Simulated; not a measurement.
### Question
Ba (bcc (W type), Im-3m) is relaxed with the unnamed program at the PBE+D3(BJ) level (PAW). What lattice parameters of the conventional cell result?

### Answer
a = 4.919 Å.

Measured, for comparison: a (Å) 4.995 [static lattice; 0 K; as given in Gábor I. Csonka, John P. Perdew, Adrienn Ruzsinszky et al., Physical Review B (2009), arXiv:0903.4037] against 4.919. The calculation is for a static lattice.

The PBE+D3(BJ) relaxation kept the symmetry of its start. The pairwise dispersion correction was not fitted to metals. Scalar-relativistic: spin–orbit coupling is off unless named, which matters more the heavier the elements.

Potentials: the later of the program's two PAW sets.
